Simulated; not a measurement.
# CHOSi (quartet): PBE, BLYP, r2SCAN, B97M-V, PBE0, B3LYP over vertical spin and charge gaps, def2-QZVPP

How well do these functionals follow the top wave-function level for CHOSi (quartet) over vertical spin and charge gaps?

Computed with an electronic-structure code, Gaussian basis. Level: def2-QZVPP, all electrons in the functionals.

The runs, in order: PBE, BLYP, r2SCAN, B97M-V, PBE0, B3LYP, at charge 0, quartet; charge 0, doublet; charge 0, sextet; charge 1, triplet; charge 1, quintet.

**1. The system**

The geometry is a PBE0/def2-TZVP stationary point (not a proven minimum).

4 atoms, charge 0, spin multiplicity 4.

Atoms are counted from 1 here; the program's logs count them from 0.

Bond lengths: C1–O2 1.286 Å, C1–H4 1.089 Å, O2–Si3 1.707 Å. Angles: O2–C1–H4 123.9°, C1–O2–Si3 134.6°.

No dispersion term is added; B97M-V holds VV10 nonlocal correlation. B3LYP takes the VWN-RPA correlation.

The geometry shown and the zero of energy belong to the point charge 0, quartet. The yardstick, UCCSD(T), and other wave-function levels (R restricted, U unrestricted, valence and pair active spaces) come from earlier runs.

**2. PBE, charge 0, quartet**

in.yaml reads:

```yaml
crystal:
  periodic: [false, false, false]
  atoms:
    - {symbol: C, position_ang: [0.000000, -0.310298, 1.646633]}
    - {symbol: O, position_ang: [0.000000, 0.351816, 0.544141]}
    - {symbol: Si, position_ang: [0.000000, -0.073198, -1.108628]}
    - {symbol: H, position_ang: [0.000000, 0.152652, 2.632314]}
basis:
  gaussian: {orbitals: "def2-QZVPP.json"}
magnetization: {spin_polarized: true, initial_magnetization: 3}
hamiltonian: {xc: {name: PBE}}
output: {orbitals: {seedname: orbitals}}
```

Command:

```sh
$ dft run in.yaml --threads 1 --pin off --events-out ev --progress --plain --max-ram 2393MiB
```

Log, shortened:

```text
Functional definition: PBE
  name "PBE"
  cite "Perdew, Burke & Ernzerhof, Phys. Rev. Lett. 77, 3865 (1996) doi:10.1103/PhysRevLett.77.3865"
  parent pbe
[...]
764 factors; their error is unknown
[...]
mean field -10967.43446552 eV, -403.0457826138 hartree, gradient 6.2e-6 eV, S^2 3.763681; 5 other end points of the search recorded, 0 dependent functions left out
reference -10967.43450804 eV, -403.0457841764 hartree; 16, 13 occupied and 198, 201 virtual orbitals, 764 factors
Total energy: -10967.43450804 eV, -403.0457841764 hartree
```

It took 17 s on 1 thread of Arm Neoverse V2, shared host; peak memory 0.4 GiB.

From the report: ⟨S²⟩ of the determinant 3.764 (pure quartet: 3.75).

**3. PBE, charge 0, doublet**

Edit in.yaml of step 2 so:

```diff
@@ -9,3 +9,3 @@
   gaussian: {orbitals: "def2-QZVPP.json"}
-magnetization: {spin_polarized: true, initial_magnetization: 3}
+magnetization: {spin_polarized: true, initial_magnetization: 1}
 hamiltonian: {xc: {name: PBE}}
```

The command is unchanged.

Log, shortened:

```text
Functional definition: PBE
  name "PBE"
  cite "Perdew, Burke & Ernzerhof, Phys. Rev. Lett. 77, 3865 (1996) doi:10.1103/PhysRevLett.77.3865"
  parent pbe
[...]
764 factors; their error is unknown
[...]
mean field -10967.57769135 eV, -403.0510460659 hartree, gradient 6.1e-6 eV, S^2 1.034793; 10 other end points of the search recorded, 0 dependent functions left out
reference -10967.57773258 eV, -403.0510475810 hartree; 15, 14 occupied and 199, 200 virtual orbitals, 764 factors
Total energy: -10967.57773258 eV, -403.0510475810 hartree
```

Run time: 55 s. Hardware: 1 thread of Arm Neoverse V2, shared host; peak memory 0.55 GiB.

From the report: ⟨S²⟩ of the determinant 1.035 (pure doublet: 0.75).

From charge 0, quartet: -3.3 kcal/mol.

**4. PBE, charge 0, sextet**

Edit in.yaml of step 3 so:

```diff
@@ -9,3 +9,3 @@
   gaussian: {orbitals: "def2-QZVPP.json"}
-magnetization: {spin_polarized: true, initial_magnetization: 1}
+magnetization: {spin_polarized: true, initial_magnetization: 5}
 hamiltonian: {xc: {name: PBE}}
```

Same command.

Log, shortened:

```text
Functional definition: PBE
  name "PBE"
  cite "Perdew, Burke & Ernzerhof, Phys. Rev. Lett. 77, 3865 (1996) doi:10.1103/PhysRevLett.77.3865"
  parent pbe
[...]
764 factors; their error is unknown
[...]
mean field -10963.42570211 eV, -402.8984632757 hartree, gradient 3.9e-5 eV, S^2 8.754640; 3 other end points of the search recorded, 0 dependent functions left out
reference -10963.42574461 eV, -402.8984648376 hartree; 17, 12 occupied and 197, 202 virtual orbitals, 764 factors
Total energy: -10963.42574461 eV, -402.8984648376 hartree
```

Run time: 11 s. Hardware: 1 thread of Arm Neoverse V2, shared host; peak memory 0.39 GiB.

From the report: ⟨S²⟩ of the determinant 8.755 (pure sextet: 8.75).

From charge 0, quartet: +92.4 kcal/mol.

**5. PBE, charge 1, triplet**

Edit in.yaml of step 4 so:

```diff
@@ -9,3 +9,4 @@
   gaussian: {orbitals: "def2-QZVPP.json"}
-magnetization: {spin_polarized: true, initial_magnetization: 5}
+total_charge: 1
+magnetization: {spin_polarized: true, initial_magnetization: 2}
 hamiltonian: {xc: {name: PBE}}
```

Launched as before.

Log, shortened:

```text
Functional definition: PBE
  name "PBE"
  cite "Perdew, Burke & Ernzerhof, Phys. Rev. Lett. 77, 3865 (1996) doi:10.1103/PhysRevLett.77.3865"
  parent pbe
[...]
764 factors; their error is unknown
[...]
mean field -10960.45873330 eV, -402.7894291829 hartree, gradient 1.5e-5 eV, S^2 2.012670; 5 other end points of the search recorded, 0 dependent functions left out
reference -10960.45877695 eV, -402.7894307872 hartree; 15, 13 occupied and 199, 201 virtual orbitals, 764 factors
Total energy: -10960.45877695 eV, -402.7894307872 hartree
```

Wall time 18 s (1 thread of Arm Neoverse V2, shared host); peak memory 0.41 GiB.

From the report: ⟨S²⟩ of the determinant 2.013 (pure triplet: 2.00).

From charge 0, quartet: +160.9 kcal/mol.

**6. PBE, charge 1, quintet**

Edit in.yaml of step 5 so:

```diff
@@ -10,3 +10,3 @@
 total_charge: 1
-magnetization: {spin_polarized: true, initial_magnetization: 2}
+magnetization: {spin_polarized: true, initial_magnetization: 4}
 hamiltonian: {xc: {name: PBE}}
```

The command is unchanged.

Log, shortened:

```text
Functional definition: PBE
  name "PBE"
  cite "Perdew, Burke & Ernzerhof, Phys. Rev. Lett. 77, 3865 (1996) doi:10.1103/PhysRevLett.77.3865"
  parent pbe
[...]
764 factors; their error is unknown
[...]
mean field -10956.62610902 eV, -402.6485828386 hartree, gradient 1.3e-5 eV, S^2 6.011050; 4 other end points of the search recorded, 0 dependent functions left out
reference -10956.62615700 eV, -402.6485846017 hartree; 16, 12 occupied and 198, 202 virtual orbitals, 764 factors
Total energy: -10956.62615700 eV, -402.6485846017 hartree
```

Wall time 15 s (1 thread of Arm Neoverse V2, shared host); peak memory 0.4 GiB.

From the report: ⟨S²⟩ of the determinant 6.011 (pure quintet: 6.00).

From charge 0, quartet: +249.2 kcal/mol.

**7. BLYP, charge 0, quartet**

Edit in.yaml of step 6 so:

```diff
@@ -9,5 +9,3 @@
   gaussian: {orbitals: "def2-QZVPP.json"}
-total_charge: 1
-magnetization: {spin_polarized: true, initial_magnetization: 4}
-hamiltonian: {xc: {name: PBE}}
-output: {orbitals: {seedname: orbitals}}
+magnetization: {spin_polarized: true, initial_magnetization: 3}
+hamiltonian: {xc: {name: BLYP}}
```

The command is unchanged.

Log, shortened:

```text
Functional definition: BLYP
  name "BLYP"
  cite "Becke, Phys. Rev. A 38, 3098 (1988) doi:10.1103/PhysRevA.38.3098"
  cite "Lee, Yang & Parr, Phys. Rev. B 37, 785 (1988) doi:10.1103/PhysRevB.37.785"
[...]
764 factors; their error is unknown
[...]
mean field -10974.52695712 eV, -403.3064268727 hartree, gradient 5.8e-6 eV, S^2 3.759977; 5 other end points of the search recorded, 0 dependent functions left out
reference -10974.52724325 eV, -403.3064373876 hartree; 16, 13 occupied and 198, 201 virtual orbitals, 764 factors
Total energy: -10974.52724325 eV, -403.3064373876 hartree
```

Wall time 18 s (1 thread of Arm Neoverse V2, shared host); peak memory 0.4 GiB.

From the report: ⟨S²⟩ of the determinant 3.760 (pure quartet: 3.75).

**8. BLYP, charge 0, doublet**

Edit in.yaml of step 7 so:

```diff
@@ -9,3 +9,3 @@
   gaussian: {orbitals: "def2-QZVPP.json"}
-magnetization: {spin_polarized: true, initial_magnetization: 3}
+magnetization: {spin_polarized: true, initial_magnetization: 1}
 hamiltonian: {xc: {name: BLYP}}
```

The command is unchanged.

Log, shortened:

```text
Functional definition: BLYP
  name "BLYP"
  cite "Becke, Phys. Rev. A 38, 3098 (1988) doi:10.1103/PhysRevA.38.3098"
  cite "Lee, Yang & Parr, Phys. Rev. B 37, 785 (1988) doi:10.1103/PhysRevB.37.785"
[...]
764 factors; their error is unknown
[...]
mean field -10974.80496199 eV, -403.3166433631 hartree, gradient 4.8e-6 eV, S^2 0.933924; 10 other end points of the search recorded, 0 dependent functions left out
reference -10974.80525557 eV, -403.3166541520 hartree; 15, 14 occupied and 199, 200 virtual orbitals, 764 factors
Total energy: -10974.80525557 eV, -403.3166541520 hartree
```

Run time: 60 s. Hardware: 1 thread of Arm Neoverse V2, shared host; peak memory 0.56 GiB.

From the report: ⟨S²⟩ of the determinant 0.934 (pure doublet: 0.75).

From charge 0, quartet: -6.4 kcal/mol.

**9. BLYP, charge 0, sextet**

Edit in.yaml of step 8 so:

```diff
@@ -9,3 +9,3 @@
   gaussian: {orbitals: "def2-QZVPP.json"}
-magnetization: {spin_polarized: true, initial_magnetization: 1}
+magnetization: {spin_polarized: true, initial_magnetization: 5}
 hamiltonian: {xc: {name: BLYP}}
```

The command is unchanged.

Log, shortened:

```text
Functional definition: BLYP
  name "BLYP"
  cite "Becke, Phys. Rev. A 38, 3098 (1988) doi:10.1103/PhysRevA.38.3098"
  cite "Lee, Yang & Parr, Phys. Rev. B 37, 785 (1988) doi:10.1103/PhysRevB.37.785"
[...]
764 factors; their error is unknown
[...]
mean field -10970.21817811 eV, -403.1480821647 hartree, gradient 2.7e-5 eV, S^2 8.754861; 3 other end points of the search recorded, 0 dependent functions left out
reference -10970.21845631 eV, -403.1480923881 hartree; 17, 12 occupied and 197, 202 virtual orbitals, 764 factors
Total energy: -10970.21845631 eV, -403.1480923881 hartree
```

Run time: 12 s. Hardware: 1 thread of Arm Neoverse V2, shared host; peak memory 0.39 GiB.

From the report: ⟨S²⟩ of the determinant 8.755 (pure sextet: 8.75).

From charge 0, quartet: +99.4 kcal/mol.

**10. BLYP, charge 1, triplet**

Edit in.yaml of step 9 so:

```diff
@@ -9,3 +9,4 @@
   gaussian: {orbitals: "def2-QZVPP.json"}
-magnetization: {spin_polarized: true, initial_magnetization: 5}
+total_charge: 1
+magnetization: {spin_polarized: true, initial_magnetization: 2}
 hamiltonian: {xc: {name: BLYP}}
```

Launched as before.

Log, shortened:

```text
Functional definition: BLYP
  name "BLYP"
  cite "Becke, Phys. Rev. A 38, 3098 (1988) doi:10.1103/PhysRevA.38.3098"
  cite "Lee, Yang & Parr, Phys. Rev. B 37, 785 (1988) doi:10.1103/PhysRevB.37.785"
[...]
764 factors; their error is unknown
[...]
mean field -10967.76628184 eV, -403.0579766384 hartree, gradient 8.6e-6 eV, S^2 2.009450; 5 other end points of the search recorded, 0 dependent functions left out
reference -10967.76657667 eV, -403.0579874736 hartree; 15, 13 occupied and 199, 201 virtual orbitals, 764 factors
Total energy: -10967.76657667 eV, -403.0579874736 hartree
```

Run time: 18 s. Hardware: 1 thread of Arm Neoverse V2, shared host; peak memory 0.4 GiB.

From the report: ⟨S²⟩ of the determinant 2.009 (pure triplet: 2.00).

From charge 0, quartet: +155.9 kcal/mol.

**11. BLYP, charge 1, quintet**

Edit in.yaml of step 10 so:

```diff
@@ -10,3 +10,3 @@
 total_charge: 1
-magnetization: {spin_polarized: true, initial_magnetization: 2}
+magnetization: {spin_polarized: true, initial_magnetization: 4}
 hamiltonian: {xc: {name: BLYP}}
```

The command is unchanged.

Log, shortened:

```text
Functional definition: BLYP
  name "BLYP"
  cite "Becke, Phys. Rev. A 38, 3098 (1988) doi:10.1103/PhysRevA.38.3098"
  cite "Lee, Yang & Parr, Phys. Rev. B 37, 785 (1988) doi:10.1103/PhysRevB.37.785"
[...]
764 factors; their error is unknown
[...]
mean field -10963.64036491 eV, -402.9063519880 hartree, gradient 1.9e-5 eV, S^2 6.008351; 4 other end points of the search recorded, 0 dependent functions left out
reference -10963.64065907 eV, -402.9063627983 hartree; 16, 12 occupied and 198, 202 virtual orbitals, 764 factors
Total energy: -10963.64065907 eV, -402.9063627983 hartree
```

Run time: 17 s. Hardware: 1 thread of Arm Neoverse V2, shared host; peak memory 0.4 GiB.

From the report: ⟨S²⟩ of the determinant 6.008 (pure quintet: 6.00).

From charge 0, quartet: +251.1 kcal/mol.

**12. r2SCAN, charge 0, quartet**

Edit in.yaml of step 11 so:

```diff
@@ -9,4 +9,3 @@
   gaussian: {orbitals: "def2-QZVPP.json"}
-total_charge: 1
-magnetization: {spin_polarized: true, initial_magnetization: 4}
-hamiltonian: {xc: {name: BLYP}}
+magnetization: {spin_polarized: true, initial_magnetization: 3}
+hamiltonian: {xc: {name: r2SCAN}}
```

Launched as before.

Log, shortened:

```text
Functional definition: r2SCAN
  name "r2SCAN"
  cite "Furness, Kaplan, Ning, Perdew & Sun, J. Phys. Chem. Lett. 11, 8208 (2020) doi:10.1021/acs.jpclett.0c02405"
  cite "Furness, Kaplan, Ning, Perdew & Sun, J. Phys. Chem. Lett. 11, 9248 (2020) doi:10.1021/acs.jpclett.0c03077"
  parent r2scan
[...]
764 factors; their error is unknown
[...]
mean field -10972.53461839 eV, -403.2332097747 hartree, gradient 1.7e-5 eV, S^2 3.779360; 5 other end points of the search recorded, 0 dependent functions left out
reference -10972.53463565 eV, -403.2332104090 hartree; 16, 13 occupied and 198, 201 virtual orbitals, 764 factors
Total energy: -10972.53463565 eV, -403.2332104090 hartree
```

Run time: 36 s. Hardware: 1 thread of Arm Neoverse V2, shared host; peak memory 0.45 GiB.

From the report: ⟨S²⟩ of the determinant 3.779 (pure quartet: 3.75).

**13. r2SCAN, charge 0, doublet**

Edit in.yaml of step 12 so:

```diff
@@ -9,3 +9,3 @@
   gaussian: {orbitals: "def2-QZVPP.json"}
-magnetization: {spin_polarized: true, initial_magnetization: 3}
+magnetization: {spin_polarized: true, initial_magnetization: 1}
 hamiltonian: {xc: {name: r2SCAN}}
```

The command is unchanged.

Log, shortened:

```text
Functional definition: r2SCAN
  name "r2SCAN"
  cite "Furness, Kaplan, Ning, Perdew & Sun, J. Phys. Chem. Lett. 11, 8208 (2020) doi:10.1021/acs.jpclett.0c02405"
  cite "Furness, Kaplan, Ning, Perdew & Sun, J. Phys. Chem. Lett. 11, 9248 (2020) doi:10.1021/acs.jpclett.0c03077"
  parent r2scan
[...]
764 factors; their error is unknown
[...]
mean field -10972.49540909 eV, -403.2317688596 hartree, gradient 2.8e-6 eV, S^2 1.711170; 15 other end points of the search recorded, 0 dependent functions left out
reference -10972.49542641 eV, -403.2317694960 hartree; 15, 14 occupied and 199, 200 virtual orbitals, 764 factors
Total energy: -10972.49542641 eV, -403.2317694960 hartree
```

It took 2.4 min on 1 thread of Arm Neoverse V2, shared host; peak memory 0.58 GiB.

From the report: ⟨S²⟩ of the determinant 1.711 (pure doublet: 0.75). The determinant of r2SCAN (⟨S²⟩ 1.71) is far from a pure spin state, so its energy mixes those of several spin states; that is harmless only where they are near-degenerate.

From charge 0, quartet: +0.9 kcal/mol.

**14. r2SCAN, charge 0, sextet**

Edit in.yaml of step 13 so:

```diff
@@ -9,3 +9,3 @@
   gaussian: {orbitals: "def2-QZVPP.json"}
-magnetization: {spin_polarized: true, initial_magnetization: 1}
+magnetization: {spin_polarized: true, initial_magnetization: 5}
 hamiltonian: {xc: {name: r2SCAN}}
```

The command is unchanged.

Log, shortened:

```text
Functional definition: r2SCAN
  name "r2SCAN"
  cite "Furness, Kaplan, Ning, Perdew & Sun, J. Phys. Chem. Lett. 11, 8208 (2020) doi:10.1021/acs.jpclett.0c02405"
  cite "Furness, Kaplan, Ning, Perdew & Sun, J. Phys. Chem. Lett. 11, 9248 (2020) doi:10.1021/acs.jpclett.0c03077"
  parent r2scan
[...]
764 factors; their error is unknown
[...]
mean field -10968.98114190 eV, -403.1026219224 hartree, gradient 6.9e-5 eV, S^2 8.759843; 0 other end points of the search recorded, 0 dependent functions left out
reference -10968.98115907 eV, -403.1026225534 hartree; 17, 12 occupied and 197, 202 virtual orbitals, 764 factors
Total energy: -10968.98115907 eV, -403.1026225534 hartree
```

It took 11 s on 1 thread of Arm Neoverse V2, shared host; peak memory 0.28 GiB.

From the report: ⟨S²⟩ of the determinant 8.760 (pure sextet: 8.75).

From charge 0, quartet: +81.9 kcal/mol.

**15. r2SCAN, charge 1, triplet**

Edit in.yaml of step 14 so:

```diff
@@ -9,3 +9,4 @@
   gaussian: {orbitals: "def2-QZVPP.json"}
-magnetization: {spin_polarized: true, initial_magnetization: 5}
+total_charge: 1
+magnetization: {spin_polarized: true, initial_magnetization: 2}
 hamiltonian: {xc: {name: r2SCAN}}
```

Launched as before.

Log, shortened:

```text
Functional definition: r2SCAN
  name "r2SCAN"
  cite "Furness, Kaplan, Ning, Perdew & Sun, J. Phys. Chem. Lett. 11, 8208 (2020) doi:10.1021/acs.jpclett.0c02405"
  cite "Furness, Kaplan, Ning, Perdew & Sun, J. Phys. Chem. Lett. 11, 9248 (2020) doi:10.1021/acs.jpclett.0c03077"
  parent r2scan
[...]
764 factors; their error is unknown
[...]
mean field -10965.43924061 eV, -402.9724594508 hartree, gradient 3.2e-5 eV, S^2 2.026779; 4 other end points of the search recorded, 0 dependent functions left out
reference -10965.43925667 eV, -402.9724600409 hartree; 15, 13 occupied and 199, 201 virtual orbitals, 764 factors
Total energy: -10965.43925667 eV, -402.9724600409 hartree
```

Run time: 28 s. Hardware: 1 thread of Arm Neoverse V2, shared host; peak memory 0.45 GiB.

From the report: ⟨S²⟩ of the determinant 2.027 (pure triplet: 2.00).

From charge 0, quartet: +163.6 kcal/mol.

**16. r2SCAN, charge 1, quintet**

Edit in.yaml of step 15 so:

```diff
@@ -10,3 +10,3 @@
 total_charge: 1
-magnetization: {spin_polarized: true, initial_magnetization: 2}
+magnetization: {spin_polarized: true, initial_magnetization: 4}
 hamiltonian: {xc: {name: r2SCAN}}
```

Same command.

Log, shortened:

```text
Functional definition: r2SCAN
  name "r2SCAN"
  cite "Furness, Kaplan, Ning, Perdew & Sun, J. Phys. Chem. Lett. 11, 8208 (2020) doi:10.1021/acs.jpclett.0c02405"
  cite "Furness, Kaplan, Ning, Perdew & Sun, J. Phys. Chem. Lett. 11, 9248 (2020) doi:10.1021/acs.jpclett.0c03077"
  parent r2scan
[...]
764 factors; their error is unknown
[...]
mean field -10961.99168518 eV, -402.8457641257 hartree, gradient 1.8e-5 eV, S^2 6.023964; 4 other end points of the search recorded, 0 dependent functions left out
reference -10961.99170316 eV, -402.8457647861 hartree; 16, 12 occupied and 198, 202 virtual orbitals, 764 factors
Total energy: -10961.99170316 eV, -402.8457647861 hartree
```

It took 31 s on 1 thread of Arm Neoverse V2, shared host; peak memory 0.45 GiB.

From the report: ⟨S²⟩ of the determinant 6.024 (pure quintet: 6.00).

From charge 0, quartet: +243.1 kcal/mol.

**17. B97M-V, charge 0, quartet**

Edit in.yaml of step 16 so:

```diff
@@ -9,4 +9,3 @@
   gaussian: {orbitals: "def2-QZVPP.json"}
-total_charge: 1
-magnetization: {spin_polarized: true, initial_magnetization: 4}
-hamiltonian: {xc: {name: r2SCAN}}
+magnetization: {spin_polarized: true, initial_magnetization: 3}
+hamiltonian: {xc: {name: B97M-V}}
```

Launched as before.

Log, shortened:

```text
Functional definition: B97M-V
  name "B97M-V"
  cite "Mardirossian & Head-Gordon, J. Chem. Phys. 142, 074111 (2015) doi:10.1063/1.4907719"
  cite "Becke, J. Chem. Phys. 107, 8554 (1997) doi:10.1063/1.475007"
  cite "Vydrov & Van Voorhis, J. Chem. Phys. 133, 244103 (2010) doi:10.1063/1.3521275"
  # Of w^i u^j: cxij and so on, Table III.
[...]
  gx(w, u) = cx00 + cx01*u + cx02*u^2 + (cx10 + cx11*u)*w
[...]
  gos(w, u) = cos00 + cos01*u + cos03*u^3 + cos10*w + cos32*w^3*u^2
[...]
      + integral(e_c_pw_mod_opposite_spin*gos(b97_w_opposite, b97_u_opposite)) + vv10(b, c)
764 factors; their error is unknown
[...]
mean field -10971.98495153 eV, -403.2130098903 hartree, gradient 3.3e-5 eV, S^2 3.769380; 4 other end points of the search recorded, 0 dependent functions left out
reference -10971.98501142 eV, -403.2130120912 hartree; 16, 13 occupied and 198, 201 virtual orbitals, 764 factors
Total energy: -10971.98501142 eV, -403.2130120912 hartree
```

Wall time 51 s (1 thread of Arm Neoverse V2, shared host); peak memory 0.51 GiB.

From the report: ⟨S²⟩ of the determinant 3.769 (pure quartet: 3.75).

**18. B97M-V, charge 0, doublet**

Edit in.yaml of step 17 so:

```diff
@@ -9,3 +9,3 @@
   gaussian: {orbitals: "def2-QZVPP.json"}
-magnetization: {spin_polarized: true, initial_magnetization: 3}
+magnetization: {spin_polarized: true, initial_magnetization: 1}
 hamiltonian: {xc: {name: B97M-V}}
```

Launched as before.

Log, shortened:

```text
Functional definition: B97M-V
  name "B97M-V"
  cite "Mardirossian & Head-Gordon, J. Chem. Phys. 142, 074111 (2015) doi:10.1063/1.4907719"
  cite "Becke, J. Chem. Phys. 107, 8554 (1997) doi:10.1063/1.475007"
  cite "Vydrov & Van Voorhis, J. Chem. Phys. 133, 244103 (2010) doi:10.1063/1.3521275"
  # Of w^i u^j: cxij and so on, Table III.
[...]
  gx(w, u) = cx00 + cx01*u + cx02*u^2 + (cx10 + cx11*u)*w
[...]
  gos(w, u) = cos00 + cos01*u + cos03*u^3 + cos10*w + cos32*w^3*u^2
[...]
      + integral(e_c_pw_mod_opposite_spin*gos(b97_w_opposite, b97_u_opposite)) + vv10(b, c)
764 factors; their error is unknown
[...]
mean field -10972.12664100 eV, -403.2182168823 hartree, gradient 2.8e-6 eV, S^2 0.902062; 11 other end points of the search recorded, 0 dependent functions left out
reference -10972.12669984 eV, -403.2182190445 hartree; 15, 14 occupied and 199, 200 virtual orbitals, 764 factors
Total energy: -10972.12669984 eV, -403.2182190445 hartree
```

Wall time 2.7 min (1 thread of Arm Neoverse V2, shared host); peak memory 0.68 GiB.

From the report: ⟨S²⟩ of the determinant 0.902 (pure doublet: 0.75).

From charge 0, quartet: -3.3 kcal/mol.

**19. B97M-V, charge 0, sextet**

Edit in.yaml of step 18 so:

```diff
@@ -9,3 +9,3 @@
   gaussian: {orbitals: "def2-QZVPP.json"}
-magnetization: {spin_polarized: true, initial_magnetization: 1}
+magnetization: {spin_polarized: true, initial_magnetization: 5}
 hamiltonian: {xc: {name: B97M-V}}
```

The command is unchanged.

Log, shortened:

```text
Functional definition: B97M-V
  name "B97M-V"
  cite "Mardirossian & Head-Gordon, J. Chem. Phys. 142, 074111 (2015) doi:10.1063/1.4907719"
  cite "Becke, J. Chem. Phys. 107, 8554 (1997) doi:10.1063/1.475007"
  cite "Vydrov & Van Voorhis, J. Chem. Phys. 133, 244103 (2010) doi:10.1063/1.3521275"
  # Of w^i u^j: cxij and so on, Table III.
[...]
  gx(w, u) = cx00 + cx01*u + cx02*u^2 + (cx10 + cx11*u)*w
[...]
  gos(w, u) = cos00 + cos01*u + cos03*u^3 + cos10*w + cos32*w^3*u^2
[...]
      + integral(e_c_pw_mod_opposite_spin*gos(b97_w_opposite, b97_u_opposite)) + vv10(b, c)
764 factors; their error is unknown
[...]
mean field -10967.90016951 eV, -403.0628969197 hartree, gradient 5.3e-5 eV, S^2 8.757940; 0 other end points of the search recorded, 0 dependent functions left out
reference -10967.90022877 eV, -403.0628990974 hartree; 17, 12 occupied and 197, 202 virtual orbitals, 764 factors
Total energy: -10967.90022877 eV, -403.0628990974 hartree
```

Run time: 21 s. Hardware: 1 thread of Arm Neoverse V2, shared host; peak memory 0.34 GiB.

From the report: ⟨S²⟩ of the determinant 8.758 (pure sextet: 8.75).

From charge 0, quartet: +94.2 kcal/mol.

[end of part 1 of 2]
